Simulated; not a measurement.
# BNH (doublet): PBE, r2SCAN, PBE0, B3LYP, wB97M-V, B2PLYP, RPA-PBE over vertical spin and charge gaps, cc-pVDZ

Aim: run BNH (doublet) with these functionals over vertical spin and charge gaps, and hold them against the top wave-function level at the same points.

Computed with an electronic-structure code, Gaussian basis. Level: cc-pVDZ, all electrons in the functionals, frozen cores in the correlation of double hybrids and RPA.

Plan: PBE, r2SCAN, PBE0, B3LYP, wB97M-V, B2PLYP, RPA-PBE, at charge 0, doublet; charge 0, quartet; charge 1, singlet; charge 1, triplet.

7 further runs of the same task are left out: 2 for a known fault of the program, 5 set aside as unsound or not needed.

## Step 1: The system

The geometry is a PBE0/def2-TZVP stationary point (not a proven minimum).

3 atoms, charge 0, spin multiplicity 2.

Atoms are counted from 1 here; the program's logs count them from 0.

Bond lengths: B1–N2 1.306 Å, B1–H3 1.174 Å. Angles: N2–B1–H3 180.0°.

No dispersion term is added; wB97M-V holds VV10 nonlocal correlation. B3LYP takes the VWN-RPA correlation.

The geometry shown and the zero of energy belong to the point charge 0, doublet. The yardstick, UCCSDTQ, and other wave-function levels (R restricted, U unrestricted, valence and pair active spaces) come from earlier runs.

## Step 2: PBE, charge 0, doublet

Input file in.yaml:

```yaml
crystal:
  periodic: [false, false, false]
  atoms:
    - {symbol: B, position_ang: [0.000000, 0.000000, 0.043923]}
    - {symbol: N, position_ang: [0.000000, 0.000000, -1.261739]}
    - {symbol: H, position_ang: [0.000000, 0.000000, 1.217815]}
basis:
  gaussian: {orbitals: cc-pVDZ}
magnetization: {spin_polarized: true, initial_magnetization: 1}
hamiltonian: {xc: {name: PBE}}
output: {orbitals: {seedname: orbitals}}
```

Run with:

```console
dft run in.yaml --threads 1 --pin off --events-out ev --progress --plain --max-ram 2816MiB --backend cpu
```

Log, cut to the lines that bear on the results:

```text
Functional definition: PBE
  name "PBE"
  cite "Perdew, Burke & Ernzerhof, Phys. Rev. Lett. 77, 3865 (1996) doi:10.1103/PhysRevLett.77.3865"
  parent pbe
[...]
410 factors; their error is unknown
[...]
mean field -2176.46712385 eV, -79.9836915392 hartree, gradient 2.1e-5 eV, S^2 0.752326; 6 other end points of the search recorded, 0 dependent functions left out
reference -2176.46714790 eV, -79.9836924230 hartree; 7, 6 occupied and 26, 27 virtual orbitals, 410 factors
Total energy: -2176.46714790 eV, -79.9836924230 hartree
```

Run time: 0.91 s. Hardware: 1 thread of AMD EPYC 7R13, shared host.

From the report: ⟨S²⟩ of the determinant 0.752 (pure doublet: 0.75).

## Step 3: PBE, charge 0, quartet

Changes to in.yaml since step 2:

```diff
@@ -8,3 +8,3 @@
   gaussian: {orbitals: cc-pVDZ}
-magnetization: {spin_polarized: true, initial_magnetization: 1}
+magnetization: {spin_polarized: true, initial_magnetization: 3}
 hamiltonian: {xc: {name: PBE}}
```

Launched as before.

Log, cut to the lines that bear on the results:

```text
Functional definition: PBE
  name "PBE"
  cite "Perdew, Burke & Ernzerhof, Phys. Rev. Lett. 77, 3865 (1996) doi:10.1103/PhysRevLett.77.3865"
  parent pbe
[...]
410 factors; their error is unknown
[...]
mean field -2171.20023766 eV, -79.7901370418 hartree, gradient 7.9e-6 eV, S^2 3.758271; 9 other end points of the search recorded, 0 dependent functions left out
reference -2171.20026576 eV, -79.7901380744 hartree; 8, 5 occupied and 25, 28 virtual orbitals, 410 factors
Total energy: -2171.20026576 eV, -79.7901380744 hartree
```

Run time: 1.4 s. Hardware: 1 thread of AMD EPYC 7R13, shared host.

From the report: ⟨S²⟩ of the determinant 3.758 (pure quartet: 3.75).

From charge 0, doublet: +508.2 kJ/mol.

## Step 4: PBE, charge 1, singlet

Changes to in.yaml since step 3:

```diff
@@ -8,3 +8,4 @@
   gaussian: {orbitals: cc-pVDZ}
-magnetization: {spin_polarized: true, initial_magnetization: 3}
+total_charge: 1
+magnetization: {spin_polarized: true, initial_magnetization: 0}
 hamiltonian: {xc: {name: PBE}}
```

Same command.

Log, cut to the lines that bear on the results:

```text
Functional definition: PBE
  name "PBE"
  cite "Perdew, Burke & Ernzerhof, Phys. Rev. Lett. 77, 3865 (1996) doi:10.1103/PhysRevLett.77.3865"
  parent pbe
[...]
410 factors; their error is unknown
[...]
mean field -2164.53069312 eV, -79.5450358007 hartree, gradient 4.1e-6 eV, S^2 1.002402; 13 other end points of the search recorded, 0 dependent functions left out
reference -2164.53071557 eV, -79.5450366257 hartree; 6, 6 occupied and 27, 27 virtual orbitals, 410 factors
Total energy: -2164.53071557 eV, -79.5450366257 hartree
```

Run time: 2.7 s. Hardware: 1 thread of AMD EPYC 7R13, shared host.

From the report: ⟨S²⟩ of the determinant 1.002 (pure singlet: 0.00). The determinant is far from a pure spin state, so its energy mixes those of several spin states (harmless only where they are near-degenerate, as at dissociation).

From charge 0, doublet: +1151.7 kJ/mol.

## Step 5: PBE, charge 1, triplet

Changes to in.yaml since step 4:

```diff
@@ -9,3 +9,3 @@
 total_charge: 1
-magnetization: {spin_polarized: true, initial_magnetization: 0}
+magnetization: {spin_polarized: true, initial_magnetization: 2}
 hamiltonian: {xc: {name: PBE}}
```

Launched as before.

Log, cut to the lines that bear on the results:

```text
Functional definition: PBE
  name "PBE"
  cite "Perdew, Burke & Ernzerhof, Phys. Rev. Lett. 77, 3865 (1996) doi:10.1103/PhysRevLett.77.3865"
  parent pbe
[...]
410 factors; their error is unknown
[...]
mean field -2165.00766459 eV, -79.5625641789 hartree, gradient 1.8e-6 eV, S^2 2.003277; 5 other end points of the search recorded, 0 dependent functions left out
reference -2165.00768749 eV, -79.5625650205 hartree; 7, 5 occupied and 26, 28 virtual orbitals, 410 factors
Total energy: -2165.00768749 eV, -79.5625650205 hartree
```

It took 1 s on 1 thread of AMD EPYC 7R13, shared host.

From the report: ⟨S²⟩ of the determinant 2.003 (pure triplet: 2.00).

From charge 0, doublet: +1105.7 kJ/mol.

## Step 6: r2SCAN, charge 0, doublet

Input file in.yaml:

```yaml
crystal:
  periodic: [false, false, false]
  atoms:
    - {symbol: B, position_ang: [0.000000, 0.000000, 0.043923]}
    - {symbol: N, position_ang: [0.000000, 0.000000, -1.261739]}
    - {symbol: H, position_ang: [0.000000, 0.000000, 1.217815]}
basis:
  gaussian: {orbitals: cc-pVDZ}
magnetization: {spin_polarized: true, initial_magnetization: 1}
hamiltonian: {xc: {name: r2SCAN}}
output: {forces: true}
```

Launched as before.

Log:

```text
Functional definition: r2SCAN
  name "r2SCAN"
  cite "Furness, Kaplan, Ning, Perdew & Sun, J. Phys. Chem. Lett. 11, 8208 (2020) doi:10.1021/acs.jpclett.0c02405"
  cite "Furness, Kaplan, Ning, Perdew & Sun, J. Phys. Chem. Lett. 11, 9248 (2020) doi:10.1021/acs.jpclett.0c03077"
  parent r2scan
  parameter k0 = 0.174
  parameter k1 = 0.065
  parameter a1 = 4.9479
  exchange = r2scan_x(k0 = k0, k1 = k1, a1 = a1)
  correlation = r2scan_c
410 factors; their error is unknown
mean field evaluation 1: about -2175.5097 eV, gradient 2.4e1 eV
mean field evaluation 2: about -2150.4441 eV, gradient 6.8e1 eV
mean field evaluation 4: about -2178.1513 eV, gradient 1.8e0 eV
mean field evaluation 8: about -2178.1555 eV, gradient 7.9e-2 eV
mean field evaluation 16: about -2178.1556 eV, gradient 6.7e-5 eV
mean field evaluation 32: about -2177.9433 eV, gradient 1.2e0 eV
mean field -2178.15557776 eV, -80.0457410758 hartree, gradient 2.5e-5 eV, S^2 0.754882; 2 other end points of the search recorded, 0 dependent functions left out
the calculation of the forces begins
reference -2178.15558542 eV, -80.0457413574 hartree; 7, 6 occupied and 26, 27 virtual orbitals, 410 factors
Total energy: -2178.15558542 eV, -80.0457413574 hartree
Atom 0 at     0.000000     0.000000     0.043923 Å, force     0.000000    -0.000000     0.488026 eV/Å
Atom 1 at     0.000000     0.000000    -1.261739 Å, force    -0.000000     0.000000    -0.731919 eV/Å
Atom 2 at     0.000000     0.000000     1.217815 Å, force    -0.000000     0.000000     0.243893 eV/Å
Dipole moment:     0.000000    -0.000000     0.511881 e Å
```

Run time: 1.4 s. Hardware: 1 thread of AMD EPYC 7R13, shared host.

From the report: ⟨S²⟩ of the determinant 0.755 (pure doublet: 0.75).

## Step 7: r2SCAN, charge 0, quartet

Changes to in.yaml since step 6:

```diff
@@ -8,3 +8,3 @@
   gaussian: {orbitals: cc-pVDZ}
-magnetization: {spin_polarized: true, initial_magnetization: 1}
+magnetization: {spin_polarized: true, initial_magnetization: 3}
 hamiltonian: {xc: {name: r2SCAN}}
```

Launched as before.

Log:

```text
Functional definition: r2SCAN
  name "r2SCAN"
  cite "Furness, Kaplan, Ning, Perdew & Sun, J. Phys. Chem. Lett. 11, 8208 (2020) doi:10.1021/acs.jpclett.0c02405"
  cite "Furness, Kaplan, Ning, Perdew & Sun, J. Phys. Chem. Lett. 11, 9248 (2020) doi:10.1021/acs.jpclett.0c03077"
  parent r2scan
  parameter k0 = 0.174
  parameter k1 = 0.065
  parameter a1 = 4.9479
  exchange = r2scan_x(k0 = k0, k1 = k1, a1 = a1)
  correlation = r2scan_c
410 factors; their error is unknown
mean field evaluation 1: about -2172.1592 eV, gradient 1.2e1 eV
mean field evaluation 2: about -2172.7202 eV, gradient 8.5e0 eV
mean field evaluation 4: about -2173.0870 eV, gradient 4.6e-1 eV
mean field evaluation 8: about -2173.0698 eV, gradient 7.7e-2 eV
mean field evaluation 16: about -2172.9838 eV, gradient 3.4e0 eV
mean field -2173.06985128 eV, -79.8588440750 hartree, gradient 3.1e-5 eV, S^2 3.765360; 2 other end points of the search recorded, 0 dependent functions left out
the calculation of the forces begins
reference -2173.06985960 eV, -79.8588443808 hartree; 8, 5 occupied and 25, 28 virtual orbitals, 410 factors
Total energy: -2173.06985960 eV, -79.8588443808 hartree
Atom 0 at     0.000000     0.000000     0.043923 Å, force     0.000000     0.000000    11.405620 eV/Å
Atom 1 at     0.000000     0.000000    -1.261739 Å, force    -0.000000    -0.000000   -11.490000 eV/Å
Atom 2 at     0.000000     0.000000     1.217815 Å, force    -0.000000     0.000000     0.084380 eV/Å
Dipole moment:     0.000000     0.000000     0.085049 e Å
```

Run time: 1.7 s. Hardware: 1 thread of AMD EPYC 7R13, shared host.

From the report: ⟨S²⟩ of the determinant 3.765 (pure quartet: 3.75).

From charge 0, doublet: +490.7 kJ/mol.

## Step 8: r2SCAN, charge 1, singlet

Changes to in.yaml since step 7:

```diff
@@ -8,4 +8,4 @@
   gaussian: {orbitals: cc-pVDZ}
-magnetization: {spin_polarized: true, initial_magnetization: 3}
+total_charge: 1
+magnetization: {spin_polarized: true, initial_magnetization: 0}
 hamiltonian: {xc: {name: r2SCAN}}
-output: {forces: true}
```

Launched as before.

Log, cut to the lines that bear on the results:

```text
Functional definition: r2SCAN
  name "r2SCAN"
  cite "Furness, Kaplan, Ning, Perdew & Sun, J. Phys. Chem. Lett. 11, 8208 (2020) doi:10.1021/acs.jpclett.0c02405"
  cite "Furness, Kaplan, Ning, Perdew & Sun, J. Phys. Chem. Lett. 11, 9248 (2020) doi:10.1021/acs.jpclett.0c03077"
  parent r2scan
[...]
410 factors; their error is unknown
[...]
mean field -2166.41218403 eV, -79.6141793163 hartree, gradient 3.5e-5 eV, S^2 1.004898; 5 other end points of the search recorded, 0 dependent functions left out
reference -2166.41219094 eV, -79.6141795702 hartree; 6, 6 occupied and 27, 27 virtual orbitals, 410 factors
Total energy: -2166.41219094 eV, -79.6141795702 hartree
```

Wall time 2.5 s (1 thread of AMD EPYC 7R13, shared host).

From the report: ⟨S²⟩ of the determinant 1.005 (pure singlet: 0.00). The determinant is far from a pure spin state, so its energy mixes those of several spin states (harmless only where they are near-degenerate, as at dissociation).

From charge 0, doublet: +1133.1 kJ/mol.

## Step 9: r2SCAN, charge 1, triplet

Changes to in.yaml since step 8:

```diff
@@ -9,3 +9,4 @@
 total_charge: 1
-magnetization: {spin_polarized: true, initial_magnetization: 0}
+magnetization: {spin_polarized: true, initial_magnetization: 2}
 hamiltonian: {xc: {name: r2SCAN}}
+output: {forces: true}
```

Same command.

Log:

```text
Functional definition: r2SCAN
  name "r2SCAN"
  cite "Furness, Kaplan, Ning, Perdew & Sun, J. Phys. Chem. Lett. 11, 8208 (2020) doi:10.1021/acs.jpclett.0c02405"
  cite "Furness, Kaplan, Ning, Perdew & Sun, J. Phys. Chem. Lett. 11, 9248 (2020) doi:10.1021/acs.jpclett.0c03077"
  parent r2scan
  parameter k0 = 0.174
  parameter k1 = 0.065
  parameter a1 = 4.9479
  exchange = r2scan_x(k0 = k0, k1 = k1, a1 = a1)
  correlation = r2scan_c
410 factors; their error is unknown
mean field evaluation 1: about -2148.3375 eV, gradient 5.2e1 eV
mean field evaluation 2: about -2044.7752 eV, gradient 1.1e2 eV
mean field evaluation 4: about -2166.6845 eV, gradient 4.4e0 eV
mean field evaluation 8: about -2166.7937 eV, gradient 7.8e-2 eV
mean field evaluation 16: about -2148.3375 eV, gradient 5.2e1 eV
mean field evaluation 32: about -2166.5984 eV, gradient 1.0e0 eV
mean field -2166.79375032 eV, -79.6282016188 hartree, gradient 2.2e-5 eV, S^2 2.005943; 3 other end points of the search recorded, 0 dependent functions left out
the calculation of the forces begins
reference -2166.79375731 eV, -79.6282018757 hartree; 7, 5 occupied and 26, 28 virtual orbitals, 410 factors
Total energy: -2166.79375731 eV, -79.6282018757 hartree
Atom 0 at     0.000000     0.000000     0.043923 Å, force     0.000000     0.000000     6.137105 eV/Å
Atom 1 at     0.000000     0.000000    -1.261739 Å, force    -0.000000    -0.000000    -6.420716 eV/Å
Atom 2 at     0.000000     0.000000     1.217815 Å, force    -0.000000    -0.000000     0.283611 eV/Å
Dipole moment:     0.000000    -0.000000     0.590963 e Å
```

Wall time 2.5 s (1 thread of AMD EPYC 7R13, shared host).

From the report: ⟨S²⟩ of the determinant 2.006 (pure triplet: 2.00).

From charge 0, doublet: +1096.2 kJ/mol.

## Step 10: PBE0, charge 0, doublet

Changes to in.yaml since step 9:

```diff
@@ -8,5 +8,4 @@
   gaussian: {orbitals: cc-pVDZ}
-total_charge: 1
-magnetization: {spin_polarized: true, initial_magnetization: 2}
-hamiltonian: {xc: {name: r2SCAN}}
-output: {forces: true}
+magnetization: {spin_polarized: true, initial_magnetization: 1}
+hamiltonian: {xc: {name: PBE0}}
+output: {forces: true, orbitals: {seedname: orbitals}}
```

The command is unchanged.

Log:

```text
Functional definition: PBE0
  name "PBE0"
  cite "Adamo & Barone, J. Chem. Phys. 110, 6158 (1999) doi:10.1063/1.478522"
  cite "Perdew, Burke & Ernzerhof, Phys. Rev. Lett. 77, 3865 (1996) doi:10.1103/PhysRevLett.77.3865"
  parent pbe
  parameter a = 0.25
  parameter kappa = 0.804
  parameter beta = 0.06672455060314922
  exchange = (1 - a)*pbe_x(kappa = kappa, mu = beta*pi^2/3) + a*exact_x
  correlation = pbe_c(beta = beta)
311 factors; integrals over basis functions are off by at most 1.4e-3 eV
mean field evaluation 1: about -2174.3699 eV, gradient 2.2e1 eV
mean field evaluation 2: about -2168.4075 eV, gradient 4.0e1 eV
mean field evaluation 4: about -2176.6714 eV, gradient 6.0e-1 eV
mean field evaluation 8: about -2176.6736 eV, gradient 8.8e-3 eV
mean field evaluation 16: about -2175.9650 eV, gradient 5.9e0 eV
mean field -2176.67356790 eV, -79.9912782178 hartree, gradient 2.4e-5 eV, S^2 0.753221; 1 other end points of the search recorded, 0 dependent functions left out
the calculation of the forces begins
reference -2176.67358589 eV, -79.9912788789 hartree; 7, 6 occupied and 26, 27 virtual orbitals, 311 factors
Total energy: -2176.67358589 eV, -79.9912788789 hartree
Atom 0 at     0.000000     0.000000     0.043923 Å, force    -0.000000    -0.000000     0.128391 eV/Å
Atom 1 at     0.000000     0.000000    -1.261739 Å, force     0.000000     0.000000    -0.395286 eV/Å
Atom 2 at     0.000000     0.000000     1.217815 Å, force     0.000000     0.000000     0.266895 eV/Å
Dipole moment:     0.000000    -0.000000     0.517685 e Å
```

Wall time 0.76 s (1 thread of AMD EPYC 7R13, shared host).

From the report: ⟨S²⟩ of the determinant 0.753 (pure doublet: 0.75).

## Step 11: PBE0, charge 0, quartet

Changes to in.yaml since step 10:

```diff
@@ -8,3 +8,3 @@
   gaussian: {orbitals: cc-pVDZ}
-magnetization: {spin_polarized: true, initial_magnetization: 1}
+magnetization: {spin_polarized: true, initial_magnetization: 3}
 hamiltonian: {xc: {name: PBE0}}
```

Launched as before.

Log:

```text
Functional definition: PBE0
  name "PBE0"
  cite "Adamo & Barone, J. Chem. Phys. 110, 6158 (1999) doi:10.1063/1.478522"
  cite "Perdew, Burke & Ernzerhof, Phys. Rev. Lett. 77, 3865 (1996) doi:10.1103/PhysRevLett.77.3865"
  parent pbe
  parameter a = 0.25
  parameter kappa = 0.804
  parameter beta = 0.06672455060314922
  exchange = (1 - a)*pbe_x(kappa = kappa, mu = beta*pi^2/3) + a*exact_x
  correlation = pbe_c(beta = beta)
311 factors; integrals over basis functions are off by at most 1.4e-3 eV
mean field evaluation 1: about -2171.0792 eV, gradient 9.9e0 eV
mean field evaluation 2: about -2171.4965 eV, gradient 5.7e0 eV
mean field evaluation 4: about -2171.6594 eV, gradient 3.1e-1 eV
mean field evaluation 8: about -2171.6596 eV, gradient 2.5e-3 eV
mean field evaluation 16: about -2171.6442 eV, gradient 1.4e0 eV
mean field -2171.65959650 eV, -79.8070181677 hartree, gradient 1.3e-5 eV, S^2 3.760307; 1 other end points of the search recorded, 0 dependent functions left out
the calculation of the forces begins
reference -2171.65961760 eV, -79.8070189432 hartree; 8, 5 occupied and 25, 28 virtual orbitals, 311 factors
Total energy: -2171.65961760 eV, -79.8070189432 hartree
Atom 0 at     0.000000     0.000000     0.043923 Å, force     0.000000    -0.000000    11.152377 eV/Å
Atom 1 at     0.000000     0.000000    -1.261739 Å, force    -0.000000     0.000000   -11.231251 eV/Å
Atom 2 at     0.000000     0.000000     1.217815 Å, force    -0.000000     0.000000     0.078874 eV/Å
Dipole moment:     0.000000    -0.000000     0.085919 e Å
```

It took 0.52 s on 1 thread of AMD EPYC 7R13, shared host.

From the report: ⟨S²⟩ of the determinant 3.760 (pure quartet: 3.75).

From charge 0, doublet: +483.8 kJ/mol.

The fields below are evaluated on a grid from the run's orbitals.

Frontier orbitals at PBE0/cc-pVDZ (alpha spin), with the share of their density that lies nearest to each atom:

```
orbital  energy (eV)                    lies on
 HOMO-1       -11.40  N2 61 %; H3 21 %; B1 18 %
   HOMO        -3.34  B1 56 %; H3 22 %; N2 22 %
   LUMO        -0.75  B1 55 %; H3 24 %; N2 21 %
```

ELF in a plane through or near 3 of the atoms.

Ten even steps from '0' (0.00) to '9' (1.00):
```
0000000000000000000000000000
0000000000000000000000000000
0000000000000000000000000000
0000000110000000000000000000
0000001211000000000000000000
0000134442221000133321000000
0001357765443112578874100000
0002578876675113899998400000
0003689974685112999999610000
0003789951592781999999720000
0003789963592891999999720000
0003689974685001999999610000
0002578876675113899998400000
0001356765443112578874100000
0000134442221000133321000000
0000001211000000000000000000
0000000110000000000000000000
0000000000000000000000000000
0000000000000000000000000000
0000000000000000000000000000
```
The map spans 7.7 Å across and 5.2 Å up, centred on the molecule. Atoms in the plane (x, y in Å): B1 (0.0, 0.0), N2 (-1.3, 0.0), H3 (1.2, 0.0).

On the surface of density 0.002 e/bohr³ the electrostatic potential runs from -0.85 V near N2 to 1.92 V near B1.

The spin density lies nearest to N2 57 %; B1 35 %; H3 9 %.

## Step 12: PBE0, charge 1, singlet

Changes to in.yaml since step 11:

```diff
@@ -8,4 +8,5 @@
   gaussian: {orbitals: cc-pVDZ}
-magnetization: {spin_polarized: true, initial_magnetization: 3}
+total_charge: 1
+magnetization: {spin_polarized: true, initial_magnetization: 0}
 hamiltonian: {xc: {name: PBE0}}
-output: {forces: true, orbitals: {seedname: orbitals}}
+output: {orbitals: {seedname: orbitals}}
```

Launched as before.

Log, cut to the lines that bear on the results:

```text
Functional definition: PBE0
  name "PBE0"
  cite "Adamo & Barone, J. Chem. Phys. 110, 6158 (1999) doi:10.1063/1.478522"
  cite "Perdew, Burke & Ernzerhof, Phys. Rev. Lett. 77, 3865 (1996) doi:10.1103/PhysRevLett.77.3865"
  parent pbe
[...]
311 factors; integrals over basis functions are off by at most 1.4e-3 eV
[...]
mean field -2164.93090615 eV, -79.5597433580 hartree, gradient 4.2e-6 eV, S^2 1.003032; 6 other end points of the search recorded, 0 dependent functions left out
reference -2164.93092266 eV, -79.5597439649 hartree; 6, 6 occupied and 27, 27 virtual orbitals, 311 factors
Total energy: -2164.93092266 eV, -79.5597439649 hartree
```

Wall time 1.2 s (1 thread of AMD EPYC 7R13, shared host).

From the report: ⟨S²⟩ of the determinant 1.003 (pure singlet: 0.00). The determinant is far from a pure spin state, so its energy mixes those of several spin states (harmless only where they are near-degenerate, as at dissociation).

From charge 0, doublet: +1133.0 kJ/mol.

[end of part 1 of 3]
